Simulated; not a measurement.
**BHO (singlet): correlated methods under varied settings at distance B1–O2 = 1.768 Å**

Aim: run BHO (singlet) at one geometry under a spread of methods and options, and see what each costs and gives.

Program: an electronic-structure code, Gaussian basis. Level of theory: the settings change from run to run. These are calculated values, not measurements.

24 further runs of the same task are left out: 8 for a known fault of the program, 13 that didn't finish, 3 set aside as unsound or not needed. Runs told in other sessions of the task aren't counted.

### 1 The geometry

The geometry derives from a PBE0/def2-TZVP stationary point (not a proven minimum). One bond is set to the value named and the two fragments are kept rigid.

3 atoms, charge 0, spin multiplicity 1.

Atoms are counted from 1 here; the program's logs count them from 0.

Bond lengths: O2–H3 0.952 Å.

Coordinates:

```xyz
3
BHO
B     0.0000    0.0000    1.4961
O     0.0000    0.0000   -0.2719
H     0.0000    0.0000   -1.2242
```

### 2 BCCD(T) on RHF/6-31G*

in.yaml reads:

```yaml
crystal:
  periodic: [false, false, false]
  atoms:
    - {symbol: B, position_ang: [0.000000, 0.000000, 1.496078]}
    - {symbol: O, position_ang: [0.000000, 0.000000, -0.271922]}
    - {symbol: H, position_ang: [0.000000, 0.000000, -1.224157]}
basis:
  gaussian: {orbitals: "6-31G*"}
magnetization: {spin_polarized: false}
correlation: {method: bccd_t, electrons: valence}
```

The run is started by

```sh
dft run in.yaml --threads 1 --pin off --events-out ev --progress --plain --max-ram 2393MiB
```

The log of the run:

```text
Functional definition: HF
  name "HF"
  cite "Fock, Z. Phys. 61, 126 (1930) doi:10.1007/BF01340294"
  parent pbe
  exchange = exact_x
  correlation = 0
300 factors; integrals over basis functions are off by at most 5.5e-4 eV
mean field evaluation 1: about -2717.3355 eV, gradient 3.8e1 eV
mean field evaluation 2: about -2717.3366 eV, gradient 3.8e1 eV
mean field evaluation 4: about -2720.5153 eV, gradient 2.2e0 eV
mean field evaluation 8: about -2720.5458 eV, gradient 8.4e-4 eV
mean field evaluation 16: about -2720.5443 eV, gradient 2.2e-1 eV
mean field -2720.54576930 eV, -99.9782129697 hartree, gradient 3.3e-6 eV, S^2 0.000000; 0 other end points of the search recorded, 0 dependent functions left out
2 core orbitals not correlated: weight in the atoms' cores, before any rotation towards them, 1.000 or more for the frozen orbitals, at most 0.000 for the correlated occupied ones
reference -2720.54576930 eV, -99.9782129697 hartree; 5, 5 occupied and 25, 25 virtual orbitals, 300 factors
second order -6.82480256 eV of doubles, -0.00000000 eV of singles
cycle   1  -6.81663261 eV  change    8.2e-3 eV  update   1.3e-1
cycle   2  -7.15608023 eV  change   -3.4e-1 eV  update   6.7e-2
cycle   3  -7.31867703 eV  change   -1.6e-1 eV  update   3.7e-2
cycle   4  -7.29958799 eV  change    1.9e-2 eV  update   9.1e-3
cycle   5  -7.29104239 eV  change    8.5e-3 eV  update   3.6e-3
cycle   6  -7.29148940 eV  change   -4.5e-4 eV  update   1.9e-3
cycle   7  -7.28964991 eV  change    1.8e-3 eV  update   7.0e-4
cycle   8  -7.28900683 eV  change    6.4e-4 eV  update   2.2e-4
cycle   9  -7.28908978 eV  change   -8.3e-5 eV  update   6.0e-5
cycle  10  -7.28906107 eV  change    2.9e-5 eV  update   1.8e-5
cycle  11  -7.28905616 eV  change    4.9e-6 eV  update   4.5e-6
perturbative correction -0.32868932 eV, -0.0120791096 hartree
Total energy: -2728.16351478 eV, -100.2581599525 hartree
```

Run time: 0.39 s. Hardware: 1 thread of Intel Xeon at 2.60GHz, shared host.

From the report: correlation -7.6177 eV; largest double amplitude 0.13.

### 3 NEVPT2(10,7)/STO-3G

in.yaml, as its differences from that of step 2:

```diff
@@ -7,4 +7,4 @@
 basis:
-  gaussian: {orbitals: "6-31G*"}
-magnetization: {spin_polarized: false}
-correlation: {method: bccd_t, electrons: valence}
+  gaussian: {orbitals: STO-3G}
+correlation: {method: sc_nevpt2, electrons: outside_noble_gas, active_space: {window: {electrons: 10, orbitals: 7}}}
+scf: {lower_state_search: off}
```

Launched as before.

The log of the run, cut to the lines that bear on the results:

```text
Functional definition: HF
  name "HF"
  cite "Fock, Z. Phys. 61, 126 (1930) doi:10.1007/BF01340294"
  parent pbe
[...]
144 factors; integrals over basis functions are off by at most 6.2e-5 eV
[...]
mean field -2681.52316932 eV, -98.5441588707 hartree, gradient 5.2e-6 eV, S^2 0.000000; 0 other end points of the search recorded, 0 dependent functions left out
reference -2681.52316932 eV, -98.5441588707 hartree; 7, 7 occupied and 4, 4 virtual orbitals, 144 factors
state -2683.31800472 eV, -98.6101178553 hartree
state -2683.31800472 eV, -98.6101178553 hartree; corrected -2684.48001643 eV, -98.6528209980 hartree
Total energy: -2684.48001643 eV, -98.6528209980 hartree
Checks for a lower state left out: stability, starts, cluster_reference, orbital_swaps, neighbouring_geometries, increment
```

Run time: 0.18 s. Hardware: 1 thread of Intel Xeon at 2.60GHz, shared host.

From the report: 113 determinants; active occupations 2.00, 2.00, 1.90, 1.90, 1.90, 0.15, 0.15.

### 4 BCCD on RHF/6-31G

in.yaml reads:

```yaml
crystal:
  periodic: [false, false, false]
  atoms:
    - {symbol: B, position_ang: [0.000000, 0.000000, 1.496078]}
    - {symbol: O, position_ang: [0.000000, 0.000000, -0.271922]}
    - {symbol: H, position_ang: [0.000000, 0.000000, -1.224157]}
basis:
  gaussian: {orbitals: 6-31G}
magnetization: {spin_polarized: false}
correlation: {method: bccd, electrons: valence}
accuracy: high
scf: {lower_state_search: light}
output: {forces: true}
```

The command is unchanged.

The log of the run, cut to the lines that bear on the results:

```text
Functional definition: HF
  name "HF"
  cite "Fock, Z. Phys. 61, 126 (1930) doi:10.1007/BF01340294"
  parent pbe
[...]
402 factors; integrals over basis functions are off by at most 3.4e-9 eV
[...]
mean field -2720.22345672 eV, -99.9663682006 hartree, gradient 5.2e-8 eV, S^2 0.000000; 0 other end points of the search recorded, 0 dependent functions left out
2 core orbitals not correlated: weight in the atoms' cores, before any rotation towards them, 1.000 or more for the frozen orbitals, at most 0.000 for the correlated occupied ones
reference -2720.22345672 eV, -99.9663682006 hartree; 5, 5 occupied and 13, 13 virtual orbitals, 402 factors
second order -4.76054515 eV of doubles, -0.00000000 eV of singles
cycle   1  -4.71994671 eV  change    4.1e-2 eV  update   1.3e-1
[...]
cycle  23  -5.19030827 eV  change  -9.6e-10 eV  update  4.4e-10
[...]
Total energy: -2725.41376498 eV, -100.1571085113 hartree
Atom 0 at     0.000000     0.000000     1.496078 Å, force     0.000000     0.000000    -6.083522 eV/Å
Atom 1 at     0.000000     0.000000    -0.271922 Å, force    -0.000000    -0.000000     6.895045 eV/Å
Atom 2 at     0.000000     0.000000    -1.224157 Å, force     0.000000     0.000000    -0.811523 eV/Å
Dipole moment:     0.000000     0.000000    -0.036201 e Å
```

Run time: 0.48 s. Hardware: 1 thread of Intel Xeon at 2.60GHz, shared host.

From the report: correlation -5.1903 eV; largest double amplitude 0.13.

### 5 CCSD(T) on RHF/aug-cc-pVDZ

in.yaml, as its differences from that of step 4:

```diff
@@ -7,7 +7,5 @@
 basis:
-  gaussian: {orbitals: 6-31G}
+  gaussian: {orbitals: aug-cc-pVDZ, fitting: {mean_field: def2-universal-jkfit}, point_charges: [{charge: -0.50, position_ang: [3.256, 0.058, 0.503]}]}
 magnetization: {spin_polarized: false}
-correlation: {method: bccd, electrons: valence}
-accuracy: high
+correlation: {method: ccsd_t, electrons: all}
 scf: {lower_state_search: light}
-output: {forces: true}
```

Same command.

The log of the run, cut to the lines that bear on the results:

```text
Functional definition: HF
  name "HF"
  cite "Fock, Z. Phys. 61, 126 (1930) doi:10.1007/BF01340294"
  parent pbe
[...]
170 factors; integrals over basis functions are off by at most 2.3e-1 eV
[...]
mean field -2721.41233238 eV, -100.0100585756 hartree, gradient 1.6e-6 eV, S^2 0.000000; 0 other end points of the search recorded, 0 dependent functions left out
reference -2721.41233238 eV, -100.0100585756 hartree; 7, 7 occupied and 48, 48 virtual orbitals, 170 factors
second order -7.72708911 eV of doubles, -0.00000000 eV of singles
cycle   1  -7.68646743 eV  change    4.1e-2 eV  update   1.3e-1
[...]
cycle  11  -8.19302933 eV  change    1.6e-5 eV  update   8.9e-6
perturbative correction -0.35059654 eV, -0.0128841853 hartree
Total energy: -2729.95595825 eV, -100.3240310352 hartree
```

Run time: 0.48 s. Hardware: 1 thread of Intel Xeon at 2.60GHz, shared host.

From the report: correlation -8.5436 eV; T1 0.026; largest double amplitude 0.08.

### 6 CCSDT(Q) on UHF/6-31G

in.yaml reads:

```yaml
crystal:
  periodic: [false, false, false]
  atoms:
    - {symbol: B, position_ang: [0.000000, 0.000000, 1.496078]}
    - {symbol: O, position_ang: [0.000000, 0.000000, -0.271922]}
    - {symbol: H, position_ang: [0.000000, 0.000000, -1.224157]}
basis:
  gaussian: {orbitals: 6-31G}
magnetization: {spin_polarized: true, initial_magnetization: 0}
correlation: {method: ccsdt_q, electrons: valence, diis_vectors: 1}
accuracy: high
scf: {lower_state_search: light}
output: {forces: true}
```

Launched as before.

The log of the run, cut to the lines that bear on the results:

```text
Functional definition: HF
  name "HF"
  cite "Fock, Z. Phys. 61, 126 (1930) doi:10.1007/BF01340294"
  parent pbe
[...]
402 factors; integrals over basis functions are off by at most 3.4e-9 eV
[...]
mean field -2720.22345672 eV, -99.9663682006 hartree, gradient 3.4e-8 eV, S^2 0.000000; 7 other end points of the search recorded, 0 dependent functions left out
determinant -2720.22345672 eV, -99.9663682006 hartree, with singles and doubles -2725.46886595 eV, -100.1591334344 hartree
determinant -2716.91427796 eV, -99.8447581243 hartree, with singles and doubles -2720.73165895 eV, -99.9850442884 hartree
2 core orbitals not correlated: weight in the atoms' cores, before any rotation towards them, 1.000 or more for the frozen orbitals, at most 0.000 for the correlated occupied ones
reference -2720.22345672 eV, -99.9663682006 hartree; 5, 5 occupied and 13, 13 virtual orbitals, 402 factors
second order -4.76054515 eV of doubles, -0.00000000 eV of singles
cycle   1  -4.75282414 eV  change    7.7e-3 eV  update   1.4e-1
[...]
cycle  48  -5.44843439 eV  change  -1.5e-10 eV  update  8.7e-10
perturbative correction -0.04375590 eV, -0.0016079996 hartree
[...]
Total energy: -2725.71564700 eV, -100.1682024708 hartree
Atom 0 at     0.000000     0.000000     1.496078 Å, force     0.000000     0.000000    -5.673363 eV/Å
Atom 1 at     0.000000     0.000000    -0.271922 Å, force    -0.000000    -0.000000     6.727846 eV/Å
Atom 2 at     0.000000     0.000000    -1.224157 Å, force     0.000000     0.000000    -1.054482 eV/Å
Dipole moment:     0.000000     0.000000    -0.141484 e Å
```

Run time: 17 s. Hardware: 1 thread of Intel Xeon at 2.60GHz, shared host; peak memory 0.27 GiB.

From the report: ⟨S²⟩ of the determinant 0.000 (pure singlet: 0.00); correlation -5.4922 eV; T1 0.036; largest double amplitude 0.13.

### 7 CASSCF(2,2)/6-31G

in.yaml reads:

```yaml
crystal:
  periodic: [false, false, false]
  atoms:
    - {symbol: B, position_ang: [0.000000, 0.000000, 1.496078]}
    - {symbol: O, position_ang: [0.000000, 0.000000, -0.271922]}
    - {symbol: H, position_ang: [0.000000, 0.000000, -1.224157]}
basis:
  gaussian: {orbitals: 6-31G}
correlation: {active_space: {window: {electrons: 2, orbitals: 2}}}
accuracy: high
output: {forces: true}
```

Launched as before.

The log of the run, cut to the lines that bear on the results:

```text
Functional definition: HF
  name "HF"
  cite "Fock, Z. Phys. 61, 126 (1930) doi:10.1007/BF01340294"
  parent pbe
[...]
402 factors; integrals over basis functions are off by at most 3.4e-9 eV
[...]
mean field -2720.22345672 eV, -99.9663682006 hartree, gradient 5.2e-8 eV, S^2 0.000000; 0 other end points of the search recorded, 0 dependent functions left out
reference -2720.22345672 eV, -99.9663682006 hartree; 7, 7 occupied and 13, 13 virtual orbitals, 402 factors
state -2720.73043975 eV, -99.9849994834 hartree
[...]
Total energy: -2720.73043975 eV, -99.9849994834 hartree
Atom 0 at     0.000000     0.000000     1.496078 Å, force     0.000000     0.000000    -6.539508 eV/Å
Atom 1 at     0.000000     0.000000    -0.271922 Å, force    -0.000000    -0.000000     6.984531 eV/Å
Atom 2 at     0.000000     0.000000    -1.224157 Å, force     0.000000     0.000000    -0.445024 eV/Å
Dipole moment:     0.000000     0.000000     0.024696 e Å
```

Run time: 0.45 s. Hardware: 1 thread of Intel Xeon at 2.60GHz, shared host.

From the report: 4 determinants; active occupations 1.98, 0.02.

### 8 CCSDT(Q)/B on UHF/6-31G

in.yaml, as its differences from that of step 7:

```diff
@@ -8,4 +8,4 @@
   gaussian: {orbitals: 6-31G}
-correlation: {active_space: {window: {electrons: 2, orbitals: 2}}}
-accuracy: high
-output: {forces: true}
+magnetization: {spin_polarized: true, initial_magnetization: 0}
+correlation: {method: ccsdt_q_b, electrons: outside_noble_gas}
+scf: {lower_state_search: full}
```

Same command.

The log of the run, cut to the lines that bear on the results:

```text
Functional definition: HF
  name "HF"
  cite "Fock, Z. Phys. 61, 126 (1930) doi:10.1007/BF01340294"
  parent pbe
[...]
388 factors; integrals over basis functions are off by at most 1.0e-7 eV
[...]
mean field -2720.22345670 eV, -99.9663682002 hartree, gradient 3.9e-6 eV, S^2 0.000000; 7 other end points of the search recorded, 0 dependent functions left out
determinant -2720.22345670 eV, -99.9663682002 hartree, with singles and doubles -2725.46886591 eV, -100.1591334332 hartree
determinant -2716.91427793 eV, -99.8447581232 hartree, with singles and doubles -2720.73165866 eV, -99.9850442775 hartree
2 core orbitals not correlated: weight in the atoms' cores, before any rotation towards them, 1.000 or more for the frozen orbitals, at most 0.000 for the correlated occupied ones
reference -2720.22345670 eV, -99.9663682002 hartree; 5, 5 occupied and 13, 13 virtual orbitals, 388 factors
second order -4.76054520 eV of doubles, -0.00000000 eV of singles
cycle   1  -4.75282443 eV  change    7.7e-3 eV  update   1.4e-1
[...]
cycle  17  -5.44843466 eV  change   -5.2e-7 eV  update   4.0e-7
perturbative correction -0.02203235 eV, -0.0008096741 hartree
Total energy: -2725.69392372 eV, -100.1674041549 hartree
```

Run time: 4.3 s. Hardware: 1 thread of Intel Xeon at 2.60GHz, shared host.

From the report: ⟨S²⟩ of the determinant 0.000 (pure singlet: 0.00); correlation -5.4705 eV; T1 0.036; largest double amplitude 0.13.

### 9 CCSDT(Q) on RHF/def2-SVP

in.yaml reads:

```yaml
crystal:
  periodic: [false, false, false]
  atoms:
    - {symbol: B, position_ang: [0.000000, 0.000000, 1.496078]}
    - {symbol: O, position_ang: [0.000000, 0.000000, -0.271922]}
    - {symbol: H, position_ang: [0.000000, 0.000000, -1.224157]}
basis:
  gaussian: {orbitals: def2-SVP}
magnetization: {spin_polarized: false}
correlation: {method: ccsdt_q, electrons: outside_noble_gas}
accuracy: high
output: {forces: true}
```

Same command.

The log of the run, cut to the lines that bear on the results:

```text
Functional definition: HF
  name "HF"
  cite "Fock, Z. Phys. 61, 126 (1930) doi:10.1007/BF01340294"
  parent pbe
[...]
616 factors; integrals over basis functions are off by at most 3.0e-9 eV
[...]
mean field -2718.50386037 eV, -99.9031742005 hartree, gradient 1.7e-8 eV, S^2 0.000000; 0 other end points of the search recorded, 0 dependent functions left out; unrestricted orbitals would lower it
2 core orbitals not correlated: weight in the atoms' cores, before any rotation towards them, 1.000 or more for the frozen orbitals, at most 0.000 for the correlated occupied ones
reference -2718.50386037 eV, -99.9031742005 hartree; 5, 5 occupied and 26, 26 virtual orbitals, 616 factors
second order -7.02425899 eV of doubles, -0.00000000 eV of singles
cycle   1  -7.05990121 eV  change   -3.6e-2 eV  update   1.4e-1
[...]
cycle  28  -7.88347952 eV  change   4.4e-10 eV  update  5.0e-10
perturbative correction -0.05248592 eV, -0.0019288220 hartree
[...]
Total energy: -2726.43982581 eV, -100.1948155514 hartree
Atom 0 at     0.000000     0.000000     1.496078 Å, force    -0.000000    -0.000000    -6.579947 eV/Å
Atom 1 at     0.000000     0.000000    -0.271922 Å, force     0.000000     0.000000     7.081042 eV/Å
Atom 2 at     0.000000     0.000000    -1.224157 Å, force     0.000000    -0.000000    -0.501095 eV/Å
Dipole moment:     0.000000     0.000000    -0.224285 e Å
```

Run time: 40 s. Hardware: 1 thread of Intel Xeon at 2.60GHz, shared host; peak memory 0.53 GiB.

From the report: correlation -7.9360 eV; T1 0.038; largest double amplitude 0.13.

### 10 BCCD(T) on UHF/def2-mTZVP

in.yaml reads:

```yaml
crystal:
  periodic: [false, false, false]
  atoms:
    - {symbol: B, position_ang: [0.000000, 0.000000, 1.496078]}
    - {symbol: O, position_ang: [0.000000, 0.000000, -0.271922]}
    - {symbol: H, position_ang: [0.000000, 0.000000, -1.224157]}
basis:
  gaussian: {orbitals: def2-mTZVP}
magnetization: {spin_polarized: true, initial_magnetization: 0}
correlation: {method: bccd_t, electrons: outside_noble_gas, diis_vectors: 4}
scf: {omitted_lower_state_checks: [cluster_reference]}
output: {forces: true}
```

The command is unchanged.

The log of the run, cut to the lines that bear on the results:

```text
Functional definition: HF
  name "HF"
  cite "Fock, Z. Phys. 61, 126 (1930) doi:10.1007/BF01340294"
  parent pbe
[...]
420 factors; integrals over basis functions are off by at most 1.1e-3 eV
[...]
mean field -2721.71260548 eV, -100.0210934084 hartree, gradient 1.3e-6 eV, S^2 0.000000; 5 other end points of the search recorded, 0 dependent functions left out
2 core orbitals not correlated: weight in the atoms' cores, before any rotation towards them, 1.000 or more for the frozen orbitals, at most 0.000 for the correlated occupied ones
reference -2721.71260548 eV, -100.0210934084 hartree; 5, 5 occupied and 39, 39 virtual orbitals, 420 factors
second order -7.54902302 eV of doubles, -0.00000000 eV of singles
cycle   1  -7.39569655 eV  change    1.5e-1 eV  update   1.3e-1
[...]
cycle  19  -7.90204629 eV  change    1.2e-8 eV  update   2.4e-8
perturbative correction -0.42887187 eV, -0.0157607506 hartree
[...]
the multipliers restart with 30 DIIS vectors
Total energy: -2730.04352364 eV, -100.3272490039 hartree
Atom 0 at     0.000000     0.000000     1.496078 Å, force     0.000000    -0.000000    -6.116468 eV/Å
Atom 1 at     0.000000     0.000000    -0.271922 Å, force    -0.000000     0.000000     6.982139 eV/Å
Atom 2 at     0.000000     0.000000    -1.224157 Å, force     0.000000     0.000000    -0.865671 eV/Å
Dipole moment:     0.000000    -0.000000    -0.064770 e Å
Checks for a lower state left out: cluster_reference
```

Run time: 30 s. Hardware: 1 thread of Intel Xeon at 2.60GHz, shared host; peak memory 0.27 GiB.

From the report: ⟨S²⟩ of the determinant 0.000 (pure singlet: 0.00); correlation -8.3309 eV; largest double amplitude 0.10.

### 11 All runs side by side


| level | correlated | functions | energy (eV) | from FCI (meV) | time |
| --- | --- | --- | --- | --- | --- |
| BCCD(T) on RHF/6-31G* | valence | 32 | -2728.1635 |  | 0.39 s |
| NEVPT2(10,7)/STO-3G | outside noble gas | 11 | -2684.4800 |  | 0.18 s |
| BCCD on RHF/6-31G | valence | 20 | -2725.4138 | 285.4 | 0.48 s |
| CCSD(T) on RHF/aug-cc-pVDZ (beside a point charge) | all | 55 | -2729.9560 |  | 0.48 s |
| CCSDT(Q) on UHF/6-31G | valence | 20 | -2725.7156 | -16.5 | 17 s |
| CASSCF(2,2)/6-31G |  | 20 | -2720.7304 | 4968.7 | 0.45 s |
| CCSDT(Q)/B on UHF/6-31G | outside noble gas | 20 | -2725.6939 | 5.2 | 4.3 s |
| CCSDT(Q) on RHF/def2-SVP | outside noble gas | 33 | -2726.4398 |  | 40 s |
| BCCD(T) on UHF/def2-mTZVP | outside noble gas | 46 | -2730.0435 |  | 30 s |

### 12 Summary of results

| quantity | value |
| --- | --- |
| runs | 9 |
| quickest | NEVPT2(10,7)/STO-3G, 0.18 s |
| slowest | CCSDT(Q) on RHF/def2-SVP, 40 s |

What this shows: Total energies in different bases, with other cores or another treatment of relativity can't be set against each other. CCSDT(Q) on RHF/def2-SVP took 220 times as long as NEVPT2(10,7)/STO-3G; the jobs differ in more than the method. Among the correlated runs with a miss given, it spans -16 to +285 meV. Hartree-Fock, CASSCF and CASCI lack dynamic correlation by design.
